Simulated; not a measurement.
# SiH+ (triplet): inputs that go wrong at distance Si1–H2 = 2.849 Å

3 inputs are run for SiH+ (triplet) as typed; the log has to tell whether the result can be used and what must change.

Method: the settings change from run to run; program: unnamed code, Gaussian basis.

17 further runs of the same task are left out: 2 for a known fault of the program, 12 that didn't finish, 3 set aside as unsound or not needed.

## 1. What is computed

The geometry derives from a PBE0/def2-TZVP stationary point (not a proven minimum). One bond is set to the value named and the two fragments are kept rigid.

2 atoms, charge 1, spin multiplicity 3.

Atoms are counted from 1 here; the program's logs count them from 0.

No contacts short enough for the rule that draws bonds.

## 2. Input 1

The input, in.yaml:

```yaml
crystal:
  periodic: [false, false, false]
  atoms:
    - {symbol: Si, position_ang: [0.000000, 0.000000, 0.000000]}
    - {symbol: H, position_ang: [0.000000, 0.000000, 1.507691]}
basis:
  gaussian: {orbitals: def2-SVP}
total_charge: 1
magnetization: {spin_polarized: false, initial_magnetization: 2}
correlation: {method: fci, electrons: outside_noble_gas}
scf: {lower_state_search: full}
```

Command:

```console
$ dft run in.yaml --threads 1 --pin off --events-out ev --progress --plain --max-ram 2393MiB
```

Log:

```text
Functional definition: HF
  name "HF"
  cite "Fock, Z. Phys. 61, 126 (1930) doi:10.1007/BF01340294"
  parent pbe
  exchange = exact_x
  correlation = 0
327 factors; integrals over basis functions are off by at most 1.1e-7 eV
mean field evaluation 1: about -7863.6569 eV, gradient 5.1e0 eV
mean field evaluation 2: about -7863.6570 eV, gradient 5.1e0 eV
mean field evaluation 4: about -7864.0195 eV, gradient 9.4e-1 eV
mean field evaluation 8: about -7864.0552 eV, gradient 1.8e-4 eV
mean field evaluation 16: about -7864.0552 eV, gradient 2.4e-6 eV
mean field evaluation 32: about -7864.0552 eV, gradient 1.0e-3 eV
mean field evaluation 64: about -7864.0552 eV, gradient 2.6e-6 eV
mean field -7864.05518342 eV, -288.9986975427 hartree, gradient 1.9e-6 eV, S^2 2.000000; 6 other end points of the search recorded, 0 dependent functions left out
5 core orbitals not correlated: weight in the atoms' cores, before any rotation towards them, 1.000 or more for the frozen orbitals, at most 0.000 for the correlated occupied ones
reference -7864.05518342 eV, -288.9986975427 hartree; 3, 1 occupied and 15, 17 virtual orbitals, 327 factors
state -7865.74632533 eV, -289.0608458614 hartree
Total energy: -7865.74632533 eV, -289.0608458614 hartree
```

It took 0.66 s on 1 thread of Intel Xeon Platinum 8259CL at 2.50GHz, shared host.

Diagnosis: The run converged, which proves nothing about the input. The coordinates are scaled by the bohr-ångström factor. The shortest distance is 1.51 Å, against 2.85 Å in the geometry of step 1. Its energy belongs to another geometry. Cure: restore the coordinates in ångström.

## 3. Input 2

The input, in.yaml:

```yaml
crystal:
  periodic: [false, false, false]
  atoms:
    - {symbol: Si, position_ang: [0.000000, 0.000000, 0.000000]}
    - {symbol: H, position_ang: [0.000000, 0.000000, 2.849000]}
basis:
  gaussian: {orbitals: STO-3G}
total_charge: 1
magnetization: {spin_polarized: true, initial_magnetization: 10}
hamiltonian: {xc: {name: PBE0}, pseudopotentials: {relativity: none}}
correlation: {method: bccd_t, electrons: valence}
scf: {omitted_lower_state_checks: [cluster_reference]}
output: {forces: true}
```

The command is unchanged.

Log:

```text
Functional definition: PBE0
  name "PBE0"
  cite "Adamo & Barone, J. Chem. Phys. 110, 6158 (1999) doi:10.1063/1.478522"
  cite "Perdew, Burke & Ernzerhof, Phys. Rev. Lett. 77, 3865 (1996) doi:10.1103/PhysRevLett.77.3865"
  parent pbe
  parameter a = 0.25
  parameter kappa = 0.804
  parameter beta = 0.06672455060314922
  exchange = (1 - a)*pbe_x(kappa = kappa, mu = beta*pi^2/3) + a*exact_x
  correlation = pbe_c(beta = beta)
these checks for a lower state are left out or cut short: cluster_reference
102 factors; integrals over basis functions are off by at most 1.8e-5 eV
Error: 12 electrons of one spin do not fit in 10 independent orbitals
```

Run time: 0.09 s. Hardware: 1 thread of Intel Xeon Platinum 8259CL at 2.50GHz, shared host.

Diagnosis: The run was refused. Far too many unpaired electrons are asked for. Fix: set initial_magnetization to that of the wanted state.

## 4. Input 3

The input, in.yaml:

```yaml
crystal:
  periodic: [false, false, false]
  atoms:
    - {symbol: Si, position_ang: [0.000000, 0.000000, 0.000000]}
    - {symbol: H, position_ang: [0.000000, 0.000000, 2.849000]}
basis:
  gaussian: {orbitals: aug-cc-pVTZ}
total_charge: 1
magnetization: {spin_polarized: false, initial_magnetization: 2}
correlation: {method: ccsdtq, electrons: all}
```

Launched as before.

Log:

```text
Functional definition: HF
  name "HF"
  cite "Fock, Z. Phys. 61, 126 (1930) doi:10.1007/BF01340294"
  parent pbe
  exchange = exact_x
  correlation = 0
787 factors; integrals over basis functions are off by at most 2.1e-7 eV
mean field evaluation 1: about -7865.1144 eV, gradient 6.0e0 eV
mean field evaluation 2: about -7865.1150 eV, gradient 6.0e0 eV
mean field evaluation 4: about -7866.1316 eV, gradient 8.3e-1 eV
mean field evaluation 8: about -7866.1365 eV, gradient 5.0e-4 eV
mean field evaluation 16: about -7865.7323 eV, gradient 5.2e0 eV
mean field evaluation 32: about -7865.8057 eV, gradient 3.4e-1 eV
mean field evaluation 64: about -7866.1166 eV, gradient 1.7e0 eV
mean field evaluation 96: about -7866.1365 eV, gradient 1.6e-1 eV
mean field evaluation 128: about -7860.1928 eV, gradient 2.4e-1 eV
mean field -7866.13646907 eV, -289.0751833794 hartree, gradient 9.2e-7 eV, S^2 2.000000; 8 other end points of the search recorded, 0 dependent functions left out
mean field evaluation 160: about -7865.9026 eV, gradient 1.4e-4 eV
determinant -7866.13646907 eV, -289.0751833794 hartree, with singles and doubles -7869.45024457 eV, -289.1969623828 hartree
determinant -7865.77507241 eV, -289.0619022972 hartree, with singles and doubles -7869.09025738 eV, -289.1837330976 hartree
determinant -7866.13646907 eV, -289.0751833794 hartree, with singles and doubles -7869.40938129 eV, -289.1954606851 hartree
determinant -7865.77507241 eV, -289.0619022972 hartree, with singles and doubles -7869.04857000 eV, -289.1822011147 hartree
reference -7866.13646907 eV, -289.0751833794 hartree; 8, 6 occupied and 65, 67 virtual orbitals, 787 factors
Error: with its amplitudes the run needs 72.23 GiB of memory by its plan, which may be too low or too high, and 2.33 GiB are given
refused for memory
```

Run time: 20 s. Hardware: 1 thread of Intel Xeon Platinum 8259CL at 2.50GHz, shared host; peak memory 0.43 GiB.

Diagnosis: The run was refused for memory. The method is too large for the memory allowed. Fix: freeze cores, shrink the basis or take a lower level.

## 5. How the runs ended

| input | level | ended | cause | time |
| --- | --- | --- | --- | --- |
| 1 | FCI/def2-SVP | converged | the coordinates are scaled by the bohr-ångström factor | 0.66 s |
| 2 | BCCD(T)/STO-3G | refused | far too many unpaired electrons are asked for | 0.09 s |
| 3 | CCSDTQ on ROHF/aug-cc-pVTZ | out of memory | the method is too large for the memory allowed | 20 s |

1 converged, 1 refused, 1 out of memory. The input that converges on a wrong geometry or spin is the dangerous one: no error points at it, so geometry and ⟨S²⟩ have to be checked.
